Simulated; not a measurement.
**PH3+ (doublet): correlated methods under varied settings at scale of all distances = 0.886**

Aim: run PH3+ (doublet) at one geometry under a spread of methods and options, and see what each costs and gives.

Method: the settings change from run to run; program: unnamed code, Gaussian basis.

22 further runs of the same task are left out: 1 for a known fault of the program, 15 that didn't finish, 6 set aside as unsound or not needed.

## (1) The geometry

The geometry derives from a PBE0/def2-TZVP stationary point (not a proven minimum). All distances are scaled together.

4 atoms, charge 1, spin multiplicity 2.

Atoms are counted from 1 here; the program's logs count them from 0.

Bond lengths: P1–H2 1.245 Å, P1–H3 1.245 Å, P1–H4 1.245 Å. Angles: H2–P1–H3 113.3°, H2–P1–H4 113.3°, H3–P1–H4 113.3°.

## (2) CCSD on ROHF/6-31G

The input, in.yaml:

```yaml
crystal:
  periodic: [false, false, false]
  atoms:
    - {symbol: P, position_ang: [0.000070, -0.000040, -0.029186]}
    - {symbol: H, position_ang: [1.199690, 0.012852, 0.301838]}
    - {symbol: H, position_ang: [-0.611702, 1.033772, 0.296082]}
    - {symbol: H, position_ang: [-0.590152, -1.045406, 0.298956]}
basis:
  gaussian: {orbitals: 6-31G}
total_charge: 1
magnetization: {spin_polarized: false, initial_magnetization: 1}
correlation: {method: ccsd, electrons: all, diis_vectors: 1}
```

The run is started by

```bash
> dft run in.yaml --threads 1 --pin off --events-out ev --progress --plain --max-ram 2393MiB
```

Log:

```text
Functional definition: HF
  name "HF"
  cite "Fock, Z. Phys. 61, 126 (1930) doi:10.1007/BF01340294"
  parent pbe
  exchange = exact_x
  correlation = 0
236 factors; integrals over basis functions are off by at most 1.5e-4 eV
mean field evaluation 1: about -9307.0220 eV, gradient 8.5e0 eV
mean field evaluation 2: about -9307.0248 eV, gradient 8.5e0 eV
mean field evaluation 4: about -9307.3386 eV, gradient 2.0e-1 eV
mean field evaluation 8: about -9307.3389 eV, gradient 2.7e-4 eV
mean field -9307.33887987 eV, -342.0383950943 hartree, gradient 1.1e-6 eV, S^2 0.750000; 0 other end points of the search recorded, 0 dependent functions left out
mean field evaluation 16: about -9307.0271 eV, gradient 6.4e0 eV
reference -9307.33887987 eV, -342.0383950943 hartree; 9, 8 occupied and 10, 11 virtual orbitals, 236 factors
second order -1.34789336 eV of doubles, -0.01966458 eV of singles
cycle   1  -1.68021758 eV  change   -3.1e-1 eV  update   4.0e-2
cycle   2  -1.82181095 eV  change   -1.4e-1 eV  update   1.5e-2
cycle   3  -1.82894749 eV  change   -7.1e-3 eV  update   4.0e-3
cycle   4  -1.83046890 eV  change   -1.5e-3 eV  update   1.9e-3
cycle   5  -1.82959260 eV  change    8.8e-4 eV  update   6.0e-4
cycle   6  -1.82904878 eV  change    5.4e-4 eV  update   2.4e-4
cycle   7  -1.82889987 eV  change    1.5e-4 eV  update   8.0e-5
cycle   8  -1.82882494 eV  change    7.5e-5 eV  update   3.9e-5
cycle   9  -1.82880976 eV  change    1.5e-5 eV  update   1.8e-5
cycle  10  -1.82880176 eV  change    8.0e-6 eV  update   9.9e-6
Total energy: -9309.16768162 eV, -342.1056023192 hartree
```

It took 0.27 s on 1 thread of Arm Neoverse V1, shared host.

From the report: correlation -1.8288 eV; T1 0.008; largest double amplitude 0.04.

## (3) CISD/6-31G

in.yaml: that of step 2 with these lines changed.

```diff
@@ -11,2 +11,3 @@
 magnetization: {spin_polarized: false, initial_magnetization: 1}
-correlation: {method: ccsd, electrons: all, diis_vectors: 1}
+correlation: {active_space: {ras: {orbitals: [3, 1, 10], electrons: 7, max_holes: 2, max_particles: 2}, fixed_orbitals: true}}
+accuracy: high
```

Same command.

Log:

```text
Functional definition: HF
  name "HF"
  cite "Fock, Z. Phys. 61, 126 (1930) doi:10.1007/BF01340294"
  parent pbe
  exchange = exact_x
  correlation = 0
408 factors; integrals over basis functions are off by at most 3.6e-9 eV
mean field evaluation 1: about -9307.0214 eV, gradient 8.5e0 eV
mean field evaluation 2: about -9307.0249 eV, gradient 8.5e0 eV
mean field evaluation 4: about -9307.3388 eV, gradient 2.0e-1 eV
mean field evaluation 8: about -9307.3390 eV, gradient 2.8e-4 eV
mean field -9307.33897656 eV, -342.0383986475 hartree, gradient 6.1e-9 eV, S^2 0.750000; 0 other end points of the search recorded, 0 dependent functions left out
reference -9307.33897656 eV, -342.0383986475 hartree; 9, 8 occupied and 10, 11 virtual orbitals, 408 factors
state -9309.04865017 eV, -342.1012279939 hartree
Total energy: -9309.04865017 eV, -342.1012279939 hartree
```

It took 0.33 s on 1 thread of Arm Neoverse V1, shared host.

From the report: 1,284 determinants.

## (4) CCSD(T) on ROHF/6-31G

in.yaml: that of step 3 with these lines changed.

```diff
@@ -11,3 +11,3 @@
 magnetization: {spin_polarized: false, initial_magnetization: 1}
-correlation: {active_space: {ras: {orbitals: [3, 1, 10], electrons: 7, max_holes: 2, max_particles: 2}, fixed_orbitals: true}}
-accuracy: high
+hamiltonian: {pseudopotentials: {relativity: none}}
+correlation: {method: ccsd_t, electrons: valence}
```

Launched as before.

Log, cut to the lines that bear on the results:

```text
Functional definition: HF
  name "HF"
  cite "Fock, Z. Phys. 61, 126 (1930) doi:10.1007/BF01340294"
  parent pbe
[...]
236 factors; integrals over basis functions are off by at most 1.5e-4 eV
[...]
mean field -9307.33887987 eV, -342.0383950943 hartree, gradient 1.1e-6 eV, S^2 0.750000; 0 other end points of the search recorded, 0 dependent functions left out
[...]
5 core orbitals not correlated: weight in the atoms' cores, before any rotation towards them, 1.000 or more for the frozen orbitals, at most 0.000 for the correlated occupied ones
reference -9307.33887987 eV, -342.0383950943 hartree; 4, 3 occupied and 10, 11 virtual orbitals, 236 factors
second order -1.25811511 eV of doubles, -0.01948800 eV of singles
cycle   1  -1.59700524 eV  change   -3.2e-1 eV  update   4.0e-2
[...]
cycle   8  -1.74566423 eV  change    6.5e-6 eV  update   3.3e-6
perturbative correction -0.01324098 eV, -0.0004865969 hartree
Total energy: -9309.09778508 eV, -342.1030336684 hartree
```

It took 0.3 s on 1 thread of Arm Neoverse V1, shared host.

From the report: correlation -1.7589 eV; T1 0.012; largest double amplitude 0.04.

## (5) CCSD on UHF/cc-pVDZ

in.yaml: that of step 4 with these lines changed.

```diff
@@ -8,6 +8,7 @@
 basis:
-  gaussian: {orbitals: 6-31G}
+  gaussian: {orbitals: cc-pVDZ}
 total_charge: 1
-magnetization: {spin_polarized: false, initial_magnetization: 1}
+magnetization: {spin_polarized: true, initial_magnetization: 1}
 hamiltonian: {pseudopotentials: {relativity: none}}
-correlation: {method: ccsd_t, electrons: valence}
+correlation: {method: ccsd, electrons: outside_noble_gas, diis_vectors: 12}
+output: {forces: true}
```

Launched as before.

Log, cut to the lines that bear on the results:

```text
Functional definition: HF
  name "HF"
  cite "Fock, Z. Phys. 61, 126 (1930) doi:10.1007/BF01340294"
  parent pbe
[...]
321 factors; integrals over basis functions are off by at most 1.0e-3 eV
[...]
mean field -9309.36432041 eV, -342.1128286613 hartree, gradient 9.2e-7 eV, S^2 0.756256; 0 other end points of the search recorded, 0 dependent functions left out
5 core orbitals not correlated: weight in the atoms' cores, before any rotation towards them, 1.000 or more for the frozen orbitals, at most 0.000 for the correlated occupied ones
reference -9309.36432041 eV, -342.1128286613 hartree; 4, 3 occupied and 24, 25 virtual orbitals, 321 factors
second order -2.76704133 eV of doubles, -0.00000000 eV of singles
cycle   1  -3.27978091 eV  change   -5.1e-1 eV  update   4.5e-2
[...]
cycle   9  -3.45157582 eV  change   -2.5e-7 eV  update   1.5e-6
[...]
Total energy: -9312.81589623 eV, -342.2396717330 hartree
Atom 0 at     0.000070    -0.000040    -0.029186 Å, force     0.010297    -0.005783    -4.260900 eV/Å
Atom 1 at     1.199690     0.012852     0.301838 Å, force     5.616863     0.060199     1.433777 eV/Å
Atom 2 at    -0.611702     1.033772     0.296082 Å, force    -2.864029     4.840129     1.406833 eV/Å
Atom 3 at    -0.590152    -1.045406     0.298956 Å, force    -2.763131    -4.894545     1.420290 eV/Å
Dipole moment:    -0.000114     0.000064     0.047231 e Å
```

It took 0.72 s on 1 thread of Arm Neoverse V1, shared host.

From the report: ⟨S²⟩ of the determinant 0.756 (pure doublet: 0.75); correlation -3.4516 eV; T1 0.010; largest double amplitude 0.04.

## (6) CCSDT on ROHF/6-31G*

The input, in.yaml:

```yaml
crystal:
  periodic: [false, false, false]
  atoms:
    - {symbol: P, position_ang: [0.000070, -0.000040, -0.029186]}
    - {symbol: H, position_ang: [1.199690, 0.012852, 0.301838]}
    - {symbol: H, position_ang: [-0.611702, 1.033772, 0.296082]}
    - {symbol: H, position_ang: [-0.590152, -1.045406, 0.298956]}
basis:
  gaussian: {orbitals: "6-31G*", fitting: {mean_field: def2-universal-jkfit}}
total_charge: 1
magnetization: {spin_polarized: false, initial_magnetization: 1}
correlation: {method: ccsdt, electrons: all}
accuracy: high
output: {forces: true}
```

The command is unchanged.

Log, cut to the lines that bear on the results:

```text
Functional definition: HF
  name "HF"
  cite "Fock, Z. Phys. 61, 126 (1930) doi:10.1007/BF01340294"
  parent pbe
[...]
182 factors; integrals over basis functions are off by at most 4.9e-2 eV
[...]
mean field -9308.83468040 eV, -342.0933647500 hartree, gradient 1.3e-8 eV, S^2 0.750000; 0 other end points of the search recorded, 0 dependent functions left out
[...]
reference -9308.83468040 eV, -342.0933647500 hartree; 9, 8 occupied and 16, 17 virtual orbitals, 182 factors
second order -2.39312514 eV of doubles, -0.03924786 eV of singles
cycle   1  -2.84162743 eV  change   -4.1e-1 eV  update   4.8e-2
[...]
cycle  18  -3.07054193 eV  change  -2.9e-10 eV  update  8.3e-10
[...]
Total energy: -9311.90522233 eV, -342.2062050845 hartree
Atom 0 at     0.000070    -0.000040    -0.029186 Å, force     0.010314    -0.005793    -4.267706 eV/Å
Atom 1 at     1.199690     0.012852     0.301838 Å, force     5.542659     0.059433     1.435868 eV/Å
Atom 2 at    -0.611702     1.033772     0.296082 Å, force    -2.826269     4.776259     1.409280 eV/Å
Atom 3 at    -0.590152    -1.045406     0.298956 Å, force    -2.726704    -4.829900     1.422559 eV/Å
Dipole moment:    -0.000131     0.000074     0.054381 e Å
```

Run time: 42 s. Hardware: 1 thread of Arm Neoverse V1, shared host; peak memory 0.69 GiB.

From the report: correlation -3.0705 eV; T1 0.011; largest double amplitude 0.04.

## (7) The runs in one table

```csv
level,correlated,functions,energy (eV),time
CCSD on ROHF/6-31G,all,19,-9309.1677,0.27 s
CISD/6-31G,valence,19,-9309.0487,0.33 s
CCSD(T) on ROHF/6-31G,valence,19,-9309.0978,0.3 s
CCSD on UHF/cc-pVDZ,outside noble gas,33,-9312.8159,0.72 s
CCSDT on ROHF/6-31G*,all,25,-9311.9052,42 s
```

## (8) Outcome

| quantity | value |
| --- | --- |
| runs | 5 |
| quickest | CCSD on ROHF/6-31G, 0.27 s |
| slowest | CCSDT on ROHF/6-31G*, 42 s |

Total energies in different bases, with other cores or another treatment of relativity can't be set against each other. CCSDT on ROHF/6-31G* took 156 times as long as CCSD on ROHF/6-31G; the jobs differ in more than the method.
